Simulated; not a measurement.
GaNi (CsCl type, space group No. 221), plane-wave PAW PBE, all energies at zero smearing, with the estimated change up to a 700 eV cutoff added, with one set of potentials and settings (totals compare only within such a set). Cell of 2 atoms (1 Ga, 1 Ni): -9623.464 eV.

```tsv
element	reference phase	E (eV/atom)
Ga	Cmce, 4 atoms in the cell	-3783.0259
Ni	Fm-3m, 1 atoms in the cell, spin-polarised	-5839.7295
```

Formation energy per atom, worked out: (-9623.464 − 1×(-3783.0259) − 1×(-5839.7295))/2 = -0.354 eV/atom (-34 kJ per mol of atoms), at 0 K, without zero-point energy or fitted corrections.

Measured, for comparison: ΔH_f (eV/atom) -0.47 [room temperature; 298 K; as given in Amanda Wang, Ryan Kingsbury, Matthew McDermott et al., Scientific Reports (2021), doi:10.1038/s41598-021-94550-5] against -0.35. The calculation is for a static lattice.

Space group Pm-3m (CsCl type). A made-up cell: these elements were put on the sites of a structure type; the Crystallography Open Database files this formula in space group No. 221, but the cells were not matched. Its standing as an ambient phase is unchecked. Symmetry was held in the PBE relaxation; whether a distortion lowers the energy is not shown. The workflow began spin-polarised and lost its moments. The cell computed holds one magnetic atom, so no antiferromagnetic order was within reach. The references are the lowest solids computed at this level, not always the standard phases.

Potentials: the earlier of the program's two PAW sets.
